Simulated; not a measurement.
Task: PtS₂ (CdI2 type, space group No. 164) is relaxed with PBE+D3(BJ) (plane waves, PAW). What lattice parameters of the conventional cell result?

Result: a = 3.583 Å, c = 4.668 Å.

Task: Give the free coordinates with the occupied sites.

Result: In one choice of origin and axes:

```tsv
atom	site	symmetry	x	y	z
Pt	1a	-3m.	0.0000	0.0000	0.0000
S	2d	3m.	0.3333	0.6667	0.2584
```

Task: Is it a metal or does it have a gap at this level?

Result: No gap at this level.

Measured, for comparison: gap (eV) 0.70 [bulk, cited; temperature not stated; as given in Two-dimensional noble-metal chalcogenides and phosphochalcogenides, Angew. Chem. Int. Ed. (2020), anie201914886, PMC7463173] against 0.00; a (Å) 3.542 [temperature not stated; as given in Torbjörn Björkman, The Journal of Chemical Physics (2014), arXiv:1406.2436] against 3.583; c (Å) 5.036 [temperature not stated; as given in Torbjörn Björkman, The Journal of Chemical Physics (2014), arXiv:1406.2436] against 4.668. The calculation is for a static lattice.

Space group P-3m1 (CdI2 type). The PBE+D3(BJ) relaxation kept the symmetry of its start; of distortions, only those at the zone centre were tested. No spin polarisation was allowed. Scalar-relativistic: spin–orbit coupling is off unless named, which matters more the heavier the elements.

Potentials: the later of the program's two PAW sets.
